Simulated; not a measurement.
# SiH₄ (singlet): PBE, r2SCAN, B97M-V, PBE0, B3LYP, CAM-B3LYP over a scan of the distance H1–H2 along a hydrogen transfer, cc-pVTZ

Aim: run SiH₄ (singlet) with these functionals over a scan of the distance H1–H2 along a hydrogen transfer, and hold them against the top wave-function level at the same points.

Computed with an electronic-structure code, Gaussian basis. Level: cc-pVTZ, all electrons in the functionals.

To be run: PBE, r2SCAN, B97M-V, PBE0, B3LYP, CAM-B3LYP, at 0.745 Å; 0.836 Å; 1.019 Å; 1.202 Å; 1.385 Å.

2 further runs of the same task are left out: 2 that didn't finish.

### 1 The geometry

The geometry derives from fragments relaxed apart (PBE0/def2-TZVP) and kept rigid, so it is no stationary point. A hydrogen atom is moved between rigid fragments.

5 atoms, charge 0, spin multiplicity 1.

Atoms are counted from 1 here; the program's logs count them from 0.

Bond lengths: H1–H2 0.745 Å, Si3–H4 1.526 Å, Si3–H5 1.526 Å. Angles: H4–Si3–H5 91.2°.

Coordinates:

```mol
H4Si
  3D, bonds by distance, orders not assigned

  5  3  0  0  0  0  0  0  0  0999 V2000
   -2.7095    0.0549    0.0000 H   0  0
   -1.9645    0.0549    0.0000 H   0  0
    0.1155    0.0549    0.0000 Si  0  0
    0.7277   -0.8194    1.0900 H   0  0
    0.7277   -0.8194   -1.0900 H   0  0
  1  2  8  0
  3  4  8  0
  3  5  8  0
M  END
```

No dispersion term is added; B97M-V holds VV10 nonlocal correlation. B3LYP takes the VWN-RPA correlation.

The geometry shown and the zero of energy belong to the point 0.745 Å. The yardstick, UCCSD(T), and other wave-function levels (R restricted, U unrestricted, valence and pair active spaces) come from earlier runs.

### 2 PBE, 0.745 Å

Input file in.yaml:

```yaml
crystal:
  periodic: [false, false, false]
  atoms:
    - {symbol: H, position_ang: [-2.709490, 0.054876, 0.000000]}
    - {symbol: H, position_ang: [-1.964490, 0.054876, 0.000000]}
    - {symbol: Si, position_ang: [0.115510, 0.054876, 0.000000]}
    - {symbol: H, position_ang: [0.727690, -0.819409, 1.090012]}
    - {symbol: H, position_ang: [0.727690, -0.819409, -1.090012]}
basis:
  gaussian: {orbitals: cc-pVTZ}
magnetization: {spin_polarized: true, initial_magnetization: 0}
hamiltonian: {xc: {name: PBE}}
output: {orbitals: {seedname: orbitals}}
```

Run with:

```
$ dft run in.yaml --threads 1 --pin off --events-out ev --progress --plain --max-ram 2393MiB
```

Output, cut to the lines that bear on the results:

```text
Functional definition: PBE
  name "PBE"
  cite "Perdew, Burke & Ernzerhof, Phys. Rev. Lett. 77, 3865 (1996) doi:10.1103/PhysRevLett.77.3865"
  parent pbe
[...]
515 factors; their error is unknown
[...]
mean field -7935.44000084 eV, -291.6220411966 hartree, gradient 1.9e-5 eV, S^2 0.000000; 1 other end points of the search recorded, 0 dependent functions left out
reference -7935.44003369 eV, -291.6220424037 hartree; 9, 9 occupied and 81, 81 virtual orbitals, 515 factors
Total energy: -7935.44003369 eV, -291.6220424037 hartree
```

Wall time 2.7 s (1 thread of Intel Xeon Platinum 8259CL at 2.50GHz, shared host).

From the report: ⟨S²⟩ of the determinant 0.000 (pure singlet: 0.00).

### 3 PBE, 0.836 Å

Input file in.yaml:

```yaml
crystal:
  periodic: [false, false, false]
  atoms:
    - {symbol: H, position_ang: [-2.712346, 0.054876, 0.000000]}
    - {symbol: H, position_ang: [-1.876346, 0.054876, 0.000000]}
    - {symbol: Si, position_ang: [0.112654, 0.054876, 0.000000]}
    - {symbol: H, position_ang: [0.724834, -0.819409, 1.090012]}
    - {symbol: H, position_ang: [0.724834, -0.819409, -1.090012]}
basis:
  gaussian: {orbitals: cc-pVTZ}
magnetization: {spin_polarized: true, initial_magnetization: 0}
hamiltonian: {xc: {name: PBE}}
output: {orbitals: {seedname: orbitals}}
```

Same command.

Output, cut to the lines that bear on the results:

```text
Functional definition: PBE
  name "PBE"
  cite "Perdew, Burke & Ernzerhof, Phys. Rev. Lett. 77, 3865 (1996) doi:10.1103/PhysRevLett.77.3865"
  parent pbe
[...]
515 factors; their error is unknown
[...]
mean field -7935.38664847 eV, -291.6200805332 hartree, gradient 6.8e-6 eV, S^2 0.000000; 1 other end points of the search recorded, 0 dependent functions left out
reference -7935.38668117 eV, -291.6200817346 hartree; 9, 9 occupied and 81, 81 virtual orbitals, 515 factors
Total energy: -7935.38668117 eV, -291.6200817346 hartree
```

It took 2.4 s on 1 thread of Intel Xeon Platinum 8259CL at 2.50GHz, shared host.

From the report: ⟨S²⟩ of the determinant 0.000 (pure singlet: 0.00).

From 0.745 Å: +5.1 kJ/mol.

### 4 PBE, 1.019 Å

Input file in.yaml:

```yaml
crystal:
  periodic: [false, false, false]
  atoms:
    - {symbol: H, position_ang: [-2.718089, 0.054876, 0.000000]}
    - {symbol: H, position_ang: [-1.699089, 0.054876, 0.000000]}
    - {symbol: Si, position_ang: [0.106911, 0.054876, 0.000000]}
    - {symbol: H, position_ang: [0.719091, -0.819409, 1.090012]}
    - {symbol: H, position_ang: [0.719091, -0.819409, -1.090012]}
basis:
  gaussian: {orbitals: cc-pVTZ}
magnetization: {spin_polarized: true, initial_magnetization: 0}
hamiltonian: {xc: {name: PBE}}
output: {orbitals: {seedname: orbitals}}
```

Same command.

Output, cut to the lines that bear on the results:

```text
Functional definition: PBE
  name "PBE"
  cite "Perdew, Burke & Ernzerhof, Phys. Rev. Lett. 77, 3865 (1996) doi:10.1103/PhysRevLett.77.3865"
  parent pbe
[...]
515 factors; their error is unknown
[...]
mean field -7934.95048989 eV, -291.6040520008 hartree, gradient 7.9e-6 eV, S^2 0.000000; 1 other end points of the search recorded, 0 dependent functions left out
reference -7934.95052074 eV, -291.6040531345 hartree; 9, 9 occupied and 81, 81 virtual orbitals, 515 factors
Total energy: -7934.95052074 eV, -291.6040531345 hartree
```

Run time: 4.2 s. Hardware: 1 thread of Intel Xeon Platinum 8259CL at 2.50GHz, shared host.

From the report: ⟨S²⟩ of the determinant 0.000 (pure singlet: 0.00).

From 0.745 Å: +47.2 kJ/mol.

### 5 PBE, 1.202 Å

Input file in.yaml:

```yaml
crystal:
  periodic: [false, false, false]
  atoms:
    - {symbol: H, position_ang: [-2.723832, 0.054876, 0.000000]}
    - {symbol: H, position_ang: [-1.521832, 0.054876, 0.000000]}
    - {symbol: Si, position_ang: [0.101168, 0.054876, 0.000000]}
    - {symbol: H, position_ang: [0.713348, -0.819409, 1.090012]}
    - {symbol: H, position_ang: [0.713348, -0.819409, -1.090012]}
basis:
  gaussian: {orbitals: cc-pVTZ}
magnetization: {spin_polarized: true, initial_magnetization: 0}
hamiltonian: {xc: {name: PBE}}
output: {orbitals: {seedname: orbitals}}
```

The command is unchanged.

Output, cut to the lines that bear on the results:

```text
Functional definition: PBE
  name "PBE"
  cite "Perdew, Burke & Ernzerhof, Phys. Rev. Lett. 77, 3865 (1996) doi:10.1103/PhysRevLett.77.3865"
  parent pbe
[...]
515 factors; their error is unknown
[...]
mean field -7934.49166314 eV, -291.5871904288 hartree, gradient 1.2e-5 eV, S^2 0.429179; 5 other end points of the search recorded, 0 dependent functions left out
reference -7934.49169448 eV, -291.5871915804 hartree; 9, 9 occupied and 81, 81 virtual orbitals, 515 factors
Total energy: -7934.49169448 eV, -291.5871915804 hartree
```

It took 5.5 s on 1 thread of Intel Xeon Platinum 8259CL at 2.50GHz, shared host.

From the report: ⟨S²⟩ of the determinant 0.429 (pure singlet: 0.00).

From 0.745 Å: +91.5 kJ/mol.

### 6 PBE, 1.385 Å

Input file in.yaml:

```yaml
crystal:
  periodic: [false, false, false]
  atoms:
    - {symbol: H, position_ang: [-2.729575, 0.054876, 0.000000]}
    - {symbol: H, position_ang: [-1.344575, 0.054876, 0.000000]}
    - {symbol: Si, position_ang: [0.095425, 0.054876, 0.000000]}
    - {symbol: H, position_ang: [0.707605, -0.819409, 1.090012]}
    - {symbol: H, position_ang: [0.707605, -0.819409, -1.090012]}
basis:
  gaussian: {orbitals: cc-pVTZ}
magnetization: {spin_polarized: true, initial_magnetization: 0}
hamiltonian: {xc: {name: PBE}}
output: {orbitals: {seedname: orbitals}}
```

The command is unchanged.

Output, cut to the lines that bear on the results:

```text
Functional definition: PBE
  name "PBE"
  cite "Perdew, Burke & Ernzerhof, Phys. Rev. Lett. 77, 3865 (1996) doi:10.1103/PhysRevLett.77.3865"
  parent pbe
[...]
515 factors; their error is unknown
[...]
mean field -7934.11462926 eV, -291.5733346892 hartree, gradient 1.0e-5 eV, S^2 0.759726; 3 other end points of the search recorded, 0 dependent functions left out
reference -7934.11466156 eV, -291.5733358763 hartree; 9, 9 occupied and 81, 81 virtual orbitals, 515 factors
Total energy: -7934.11466156 eV, -291.5733358763 hartree
```

It took 4.5 s on 1 thread of Intel Xeon Platinum 8259CL at 2.50GHz, shared host.

From the report: ⟨S²⟩ of the determinant 0.760 (pure singlet: 0.00). The determinant is far from a pure spin state, so its energy mixes those of several spin states (harmless only where they are near-degenerate, as at dissociation).

From 0.745 Å: +127.9 kJ/mol.

### 7 r2SCAN, 0.745 Å

Input file in.yaml:

```yaml
crystal:
  periodic: [false, false, false]
  atoms:
    - {symbol: H, position_ang: [-2.709490, 0.054876, 0.000000]}
    - {symbol: H, position_ang: [-1.964490, 0.054876, 0.000000]}
    - {symbol: Si, position_ang: [0.115510, 0.054876, 0.000000]}
    - {symbol: H, position_ang: [0.727690, -0.819409, 1.090012]}
    - {symbol: H, position_ang: [0.727690, -0.819409, -1.090012]}
basis:
  gaussian: {orbitals: cc-pVTZ}
magnetization: {spin_polarized: true, initial_magnetization: 0}
hamiltonian: {xc: {name: r2SCAN}}
output: {forces: true}
```

Same command.

Output:

```text
Functional definition: r2SCAN
  name "r2SCAN"
  cite "Furness, Kaplan, Ning, Perdew & Sun, J. Phys. Chem. Lett. 11, 8208 (2020) doi:10.1021/acs.jpclett.0c02405"
  cite "Furness, Kaplan, Ning, Perdew & Sun, J. Phys. Chem. Lett. 11, 9248 (2020) doi:10.1021/acs.jpclett.0c03077"
  parent r2scan
  parameter k0 = 0.174
  parameter k1 = 0.065
  parameter a1 = 4.9479
  exchange = r2scan_x(k0 = k0, k1 = k1, a1 = a1)
  correlation = r2scan_c
515 factors; their error is unknown
mean field evaluation 1: about -7938.1403 eV, gradient 9.3e0 eV
mean field evaluation 2: about -7938.3923 eV, gradient 6.6e0 eV
mean field evaluation 4: about -7938.8616 eV, gradient 5.0e-1 eV
mean field evaluation 8: about -7938.8394 eV, gradient 1.3e-1 eV
mean field evaluation 16: about -7938.8397 eV, gradient 3.6e-1 eV
mean field evaluation 32: about -7937.8435 eV, gradient 4.7e0 eV
mean field -7938.84281428 eV, -291.7470922838 hartree, gradient 5.8e-6 eV, S^2 0.100375; 3 other end points of the search recorded, 0 dependent functions left out
the calculation of the forces begins
reference -7938.84282615 eV, -291.7470927199 hartree; 9, 9 occupied and 81, 81 virtual orbitals, 515 factors
Total energy: -7938.84282615 eV, -291.7470927199 hartree
Atom 0 at    -2.709490     0.054876     0.000000 Å, force    -0.851979    -0.256509     0.000000 eV/Å
Atom 1 at    -1.964490     0.054876     0.000000 Å, force     0.333872     0.113243    -0.000000 eV/Å
Atom 2 at     0.115510     0.054876     0.000000 Å, force     0.931445     0.351896     0.000000 eV/Å
Atom 3 at     0.727690    -0.819409     1.090012 Å, force    -0.206669    -0.104314     0.058133 eV/Å
Atom 4 at     0.727690    -0.819409    -1.090012 Å, force    -0.206669    -0.104314    -0.058133 eV/Å
Dipole moment:    -0.092177    -0.026005    -0.000000 e Å
```

Run time: 9.5 s. Hardware: 1 thread of Intel Xeon Platinum 8259CL at 2.50GHz, shared host.

From the report: ⟨S²⟩ of the determinant 0.100 (pure singlet: 0.00).

### 8 r2SCAN, 0.836 Å

Input file in.yaml:

```yaml
crystal:
  periodic: [false, false, false]
  atoms:
    - {symbol: H, position_ang: [-2.712346, 0.054876, 0.000000]}
    - {symbol: H, position_ang: [-1.876346, 0.054876, 0.000000]}
    - {symbol: Si, position_ang: [0.112654, 0.054876, 0.000000]}
    - {symbol: H, position_ang: [0.724834, -0.819409, 1.090012]}
    - {symbol: H, position_ang: [0.724834, -0.819409, -1.090012]}
basis:
  gaussian: {orbitals: cc-pVTZ}
magnetization: {spin_polarized: true, initial_magnetization: 0}
hamiltonian: {xc: {name: r2SCAN}}
output: {forces: true}
```

Same command.

Output:

```text
Functional definition: r2SCAN
  name "r2SCAN"
  cite "Furness, Kaplan, Ning, Perdew & Sun, J. Phys. Chem. Lett. 11, 8208 (2020) doi:10.1021/acs.jpclett.0c02405"
  cite "Furness, Kaplan, Ning, Perdew & Sun, J. Phys. Chem. Lett. 11, 9248 (2020) doi:10.1021/acs.jpclett.0c03077"
  parent r2scan
  parameter k0 = 0.174
  parameter k1 = 0.065
  parameter a1 = 4.9479
  exchange = r2scan_x(k0 = k0, k1 = k1, a1 = a1)
  correlation = r2scan_c
515 factors; their error is unknown
mean field evaluation 1: about -7938.1153 eV, gradient 8.8e0 eV
mean field evaluation 2: about -7938.2515 eV, gradient 6.9e0 eV
mean field evaluation 4: about -7938.7863 eV, gradient 5.0e-1 eV
mean field evaluation 8: about -7938.7635 eV, gradient 1.6e-1 eV
mean field evaluation 16: about -7938.7653 eV, gradient 3.4e-1 eV
mean field evaluation 32: about -7938.7676 eV, gradient 1.4e-5 eV
mean field -7938.76762232 eV, -291.7443290302 hartree, gradient 1.4e-5 eV, S^2 0.111460; 3 other end points of the search recorded, 0 dependent functions left out
the calculation of the forces begins
reference -7938.76763419 eV, -291.7443294667 hartree; 9, 9 occupied and 81, 81 virtual orbitals, 515 factors
Total energy: -7938.76763419 eV, -291.7443294667 hartree
Atom 0 at    -2.712346     0.054876     0.000000 Å, force     1.272118    -0.301626     0.000000 eV/Å
Atom 1 at    -1.876346     0.054876     0.000000 Å, force    -1.729638     0.171861     0.000000 eV/Å
Atom 2 at     0.112654     0.054876     0.000000 Å, force     0.934915     0.281490     0.000000 eV/Å
Atom 3 at     0.724834    -0.819409     1.090012 Å, force    -0.238698    -0.075862     0.063369 eV/Å
Atom 4 at     0.724834    -0.819409    -1.090012 Å, force    -0.238698    -0.075862    -0.063369 eV/Å
Dipole moment:    -0.079019    -0.017644    -0.000000 e Å
```

Wall time 8.5 s (1 thread of Intel Xeon Platinum 8259CL at 2.50GHz, shared host).

From the report: ⟨S²⟩ of the determinant 0.111 (pure singlet: 0.00).

From 0.745 Å: +7.3 kJ/mol.

### 9 r2SCAN, 1.019 Å

Input file in.yaml:

```yaml
crystal:
  periodic: [false, false, false]
  atoms:
    - {symbol: H, position_ang: [-2.718089, 0.054876, 0.000000]}
    - {symbol: H, position_ang: [-1.699089, 0.054876, 0.000000]}
    - {symbol: Si, position_ang: [0.106911, 0.054876, 0.000000]}
    - {symbol: H, position_ang: [0.719091, -0.819409, 1.090012]}
    - {symbol: H, position_ang: [0.719091, -0.819409, -1.090012]}
basis:
  gaussian: {orbitals: cc-pVTZ}
magnetization: {spin_polarized: true, initial_magnetization: 0}
hamiltonian: {xc: {name: r2SCAN}}
output: {forces: true}
```

Launched as before.

Output:

```text
Functional definition: r2SCAN
  name "r2SCAN"
  cite "Furness, Kaplan, Ning, Perdew & Sun, J. Phys. Chem. Lett. 11, 8208 (2020) doi:10.1021/acs.jpclett.0c02405"
  cite "Furness, Kaplan, Ning, Perdew & Sun, J. Phys. Chem. Lett. 11, 9248 (2020) doi:10.1021/acs.jpclett.0c03077"
  parent r2scan
  parameter k0 = 0.174
  parameter k1 = 0.065
  parameter a1 = 4.9479
  exchange = r2scan_x(k0 = k0, k1 = k1, a1 = a1)
  correlation = r2scan_c
515 factors; their error is unknown
mean field evaluation 1: about -7937.6976 eV, gradient 8.2e0 eV
mean field evaluation 2: about -7937.4860 eV, gradient 8.2e0 eV
mean field evaluation 4: about -7938.3133 eV, gradient 5.3e-1 eV
mean field evaluation 8: about -7938.2905 eV, gradient 2.0e-1 eV
mean field evaluation 16: about -7938.3153 eV, gradient 4.7e-1 eV
mean field evaluation 32: about -7938.1888 eV, gradient 1.8e0 eV
mean field -7938.32740992 eV, -291.7281515231 hartree, gradient 9.2e-6 eV, S^2 0.323835; 3 other end points of the search recorded, 0 dependent functions left out
the calculation of the forces begins
reference -7938.32742203 eV, -291.7281519679 hartree; 9, 9 occupied and 81, 81 virtual orbitals, 515 factors
Total energy: -7938.32742203 eV, -291.7281519679 hartree
Atom 0 at    -2.718089     0.054876     0.000000 Å, force     2.264412    -0.338418     0.000000 eV/Å
Atom 1 at    -1.699089     0.054876     0.000000 Å, force    -2.494823     0.288426     0.000000 eV/Å
Atom 2 at     0.106911     0.054876     0.000000 Å, force     0.882879    -0.171038    -0.000000 eV/Å
Atom 3 at     0.719091    -0.819409     1.090012 Å, force    -0.326234     0.110515     0.100114 eV/Å
Atom 4 at     0.719091    -0.819409    -1.090012 Å, force    -0.326234     0.110515    -0.100114 eV/Å
Dipole moment:    -0.019760     0.017615    -0.000000 e Å
```

Run time: 8 s. Hardware: 1 thread of Intel Xeon Platinum 8259CL at 2.50GHz, shared host.

From the report: ⟨S²⟩ of the determinant 0.324 (pure singlet: 0.00).

From 0.745 Å: +49.7 kJ/mol.

### 10 r2SCAN, 1.202 Å

Input file in.yaml:

```yaml
crystal:
  periodic: [false, false, false]
  atoms:
    - {symbol: H, position_ang: [-2.723832, 0.054876, 0.000000]}
    - {symbol: H, position_ang: [-1.521832, 0.054876, 0.000000]}
    - {symbol: Si, position_ang: [0.101168, 0.054876, 0.000000]}
    - {symbol: H, position_ang: [0.713348, -0.819409, 1.090012]}
    - {symbol: H, position_ang: [0.713348, -0.819409, -1.090012]}
basis:
  gaussian: {orbitals: cc-pVTZ}
magnetization: {spin_polarized: true, initial_magnetization: 0}
hamiltonian: {xc: {name: r2SCAN}}
```

Same command.

Output, cut to the lines that bear on the results:

```text
Functional definition: r2SCAN
  name "r2SCAN"
  cite "Furness, Kaplan, Ning, Perdew & Sun, J. Phys. Chem. Lett. 11, 8208 (2020) doi:10.1021/acs.jpclett.0c02405"
  cite "Furness, Kaplan, Ning, Perdew & Sun, J. Phys. Chem. Lett. 11, 9248 (2020) doi:10.1021/acs.jpclett.0c03077"
  parent r2scan
[...]
515 factors; their error is unknown
[...]
mean field -7937.98159845 eV, -291.7154431860 hartree, gradient 1.3e-5 eV, S^2 0.668459; 2 other end points of the search recorded, 0 dependent functions left out
reference -7937.98161110 eV, -291.7154436507 hartree; 9, 9 occupied and 81, 81 virtual orbitals, 515 factors
Total energy: -7937.98161110 eV, -291.7154436507 hartree
```

It took 7 s on 1 thread of Intel Xeon Platinum 8259CL at 2.50GHz, shared host.

From the report: ⟨S²⟩ of the determinant 0.668 (pure singlet: 0.00). The determinant is far from a pure spin state, so its energy mixes those of several spin states (harmless only where they are near-degenerate, as at dissociation).

From 0.745 Å: +83.1 kJ/mol.

### 11 r2SCAN, 1.385 Å

Input file in.yaml:

```yaml
crystal:
  periodic: [false, false, false]
  atoms:
    - {symbol: H, position_ang: [-2.729575, 0.054876, 0.000000]}
    - {symbol: H, position_ang: [-1.344575, 0.054876, 0.000000]}
    - {symbol: Si, position_ang: [0.095425, 0.054876, 0.000000]}
    - {symbol: H, position_ang: [0.707605, -0.819409, 1.090012]}
    - {symbol: H, position_ang: [0.707605, -0.819409, -1.090012]}
basis:
  gaussian: {orbitals: cc-pVTZ}
magnetization: {spin_polarized: true, initial_magnetization: 0}
hamiltonian: {xc: {name: r2SCAN}}
```

Same command.

Output, cut to the lines that bear on the results:

```text
Functional definition: r2SCAN
  name "r2SCAN"
  cite "Furness, Kaplan, Ning, Perdew & Sun, J. Phys. Chem. Lett. 11, 8208 (2020) doi:10.1021/acs.jpclett.0c02405"
  cite "Furness, Kaplan, Ning, Perdew & Sun, J. Phys. Chem. Lett. 11, 9248 (2020) doi:10.1021/acs.jpclett.0c03077"
  parent r2scan
[...]
515 factors; their error is unknown
[...]
mean field -7937.71767560 eV, -291.7057442001 hartree, gradient 1.5e-5 eV, S^2 0.849437; 3 other end points of the search recorded, 0 dependent functions left out
reference -7937.71768849 eV, -291.7057446738 hartree; 9, 9 occupied and 81, 81 virtual orbitals, 515 factors
Total energy: -7937.71768849 eV, -291.7057446738 hartree
```

Wall time 7 s (1 thread of Intel Xeon Platinum 8259CL at 2.50GHz, shared host).

From the report: ⟨S²⟩ of the determinant 0.849 (pure singlet: 0.00). The determinant is far from a pure spin state, so its energy mixes those of several spin states (harmless only where they are near-degenerate, as at dissociation).

From 0.745 Å: +108.6 kJ/mol.

### 12 B97M-V, 0.745 Å

Input file in.yaml:

```yaml
crystal:
  periodic: [false, false, false]
  atoms:
    - {symbol: H, position_ang: [-2.709490, 0.054876, 0.000000]}
    - {symbol: H, position_ang: [-1.964490, 0.054876, 0.000000]}
    - {symbol: Si, position_ang: [0.115510, 0.054876, 0.000000]}
    - {symbol: H, position_ang: [0.727690, -0.819409, 1.090012]}
    - {symbol: H, position_ang: [0.727690, -0.819409, -1.090012]}
basis:
  gaussian: {orbitals: cc-pVTZ}
magnetization: {spin_polarized: true, initial_magnetization: 0}
hamiltonian: {xc: {name: B97M-V}}
```

Same command.

Output, cut to the lines that bear on the results:

```text
Functional definition: B97M-V
  name "B97M-V"
  cite "Mardirossian & Head-Gordon, J. Chem. Phys. 142, 074111 (2015) doi:10.1063/1.4907719"
  cite "Becke, J. Chem. Phys. 107, 8554 (1997) doi:10.1063/1.475007"
  cite "Vydrov & Van Voorhis, J. Chem. Phys. 133, 244103 (2010) doi:10.1063/1.3521275"
  # Of w^i u^j: cxij and so on, Table III.
[...]
  gx(w, u) = cx00 + cx01*u + cx02*u^2 + (cx10 + cx11*u)*w
[...]
  gos(w, u) = cos00 + cos01*u + cos03*u^3 + cos10*w + cos32*w^3*u^2
[...]
      + integral(e_c_pw_mod_opposite_spin*gos(b97_w_opposite, b97_u_opposite)) + vv10(b, c)
515 factors; their error is unknown
[...]
mean field -7937.85365980 eV, -291.7107415271 hartree, gradient 1.6e-5 eV, S^2 0.000000; 1 other end points of the search recorded, 0 dependent functions left out
reference -7937.85370858 eV, -291.7107433198 hartree; 9, 9 occupied and 81, 81 virtual orbitals, 515 factors
Total energy: -7937.85370858 eV, -291.7107433198 hartree
```

Run time: 7 s. Hardware: 1 thread of Intel Xeon Platinum 8259CL at 2.50GHz, shared host.

From the report: ⟨S²⟩ of the determinant 0.000 (pure singlet: 0.00).

(Continued in part 2 of 3.)
